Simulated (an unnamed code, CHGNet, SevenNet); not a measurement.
# How well does each level of theory give the elastic constant C12 of B20 (FeSi-type) FeSi?

Reference value: 113 GPa (measured, temperature not stated, no zero-point or thermal correction; as tabulated in S\"ule et al. (2014), arXiv:1401.1310).

```
level (code)              value (GPa)  cell (Å³/atom)  difference (%)
------------------------  -----------  --------------  --------------
CHGNet-r²SCAN (CHGNet)           68.6           10.63             -39
SevenNet-l3i5 (SevenNet)          156           11.01             +38
LDA (unnamed code)                      158           10.42             +40
PBE (unnamed code)                      135           11.00           +19.5
PBEsol (unnamed code)                   148           10.67             +31
```

The reference's temperature isn't stated, so close values are not ranked against it. Off by more than 25 % (a bound picked here): CHGNet-r²SCAN (-39 %), SevenNet-l3i5 (+38 %), LDA (+40 %), PBEsol (+31 %).

The measured value isn't corrected to a static lattice, so vibrations enter the comparison. The crystal itself was run without spin with LDA, PBE, PBEsol. Each level is taken at its own relaxed cell. The unnamed code's density-functional and Hartree–Fock values are scalar-relativistic unless marked +SOC, with PAW data made under PBE.

Machine-learned potentials (CHGNet-r²SCAN, SevenNet-l3i5) are trained on DFT data, which may include these solids.

Differences are worked out from the printed values.

The unnamed code is an electronic-structure program.
